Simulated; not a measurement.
**Cu3Pt: computed property card**

Cu3Pt:
```xyz
4
Lattice="3.7282 0.0000 0.0000 0.0000 3.7282 0.0000 0.0000 0.0000 3.7282" Properties=species:S:1:pos:R:3 pbc="T T T"
Cu     0.0000     1.8641     1.8641
Cu     1.8641     0.0000     1.8641
Cu     1.8641     1.8641     0.0000
Pt     0.0000     0.0000     0.0000
```

Space group Pm-3m (No. 221), Cu3Au type; conventional cell a = 3.728 Å, b = 3.728 Å, c = 3.728 Å, α = 90.00°, β = 90.00°, γ = 90.00°.

Method: plane-wave PAW PBE. Geometry: relaxed at this level of theory. Other levels are named where they apply.

Cell and energy:

| Quantity | Result |
|---|---|
| Volume per atom | 12.96 Å³ |
| Density | 12.36 g/cm³ |
| Formation energy from the elements (no fitted shifts) | -0.14 eV/atom |

Electronic structure:

| Quantity | Result |
|---|---|
| Electronic character | metallic (no gap) |
| Density of states at the Fermi level | 0.54 states/eV per atom (mean over ±0.08 eV) |
| Gap with spin–orbit coupling | none (metallic) |

Mechanics:

| Property | Result |
|---|---|
| Bulk modulus (Birch–Murnaghan fit) | 168 GPa |
| Pressure derivative B′ | 5.2 |
| Elastic constants (relaxed ions, GPa) | C11 = 210, C12 = 147, C44 = 83.2 |
| Mechanical stability | stable (all eigenvalues of C positive) |
| Hill bulk and shear moduli | 168 and 56.3 GPa |
| Young's modulus | 152 GPa |
| Poisson's ratio | 0.35 |
| Debye temperature from the elastic constants | 304 K |

Phonons:

| Property | Result |
|---|---|
| Highest zone-centre frequency | 222 cm^-1 |
| Zone-centre stability | no imaginary mode at Γ |

Charges:

| Property | Value |
|---|---|
| Bader charges | Cu +0.21, Pt -0.63 e |

Measured values beside these (the calculation is for a static lattice, so differences also hold thermal and zero-point effects unless the basis says static lattice):

| quantity | measured | PBE | basis and source |
|---|---|---|---|
| ΔH_f (eV/atom) | -0.11 | -0.14 | room temperature; 298 K; as given in Amanda Wang, Ryan Kingsbury, Matthew McDermott et al., Scientific Reports (2021), doi:10.1038/s41598-021-94550-5 |

The first step of the workflow began from a Materials Project structure, measured or hypothetical; the Crystallography Open Database files this formula in space group No. 221, but the cells were not matched. Whether it is the stable phase at ambient conditions was not checked. The PBE relaxation kept the symmetry of its start. No spin polarisation was allowed. As this level gives no gap, shear constants depend on the k-mesh and smearing (Fermi–Dirac, 0.1 eV here). As this level gives no gap, phonon frequencies hold no LO–TO term and depend on the k-mesh and smearing (Fermi–Dirac, 0.1 eV here). The references are the lowest solids computed at this level, not always the standard phases. Spin–orbit coupling is left out wherever it is not named.

Potentials: the later of the program's two PAW sets.
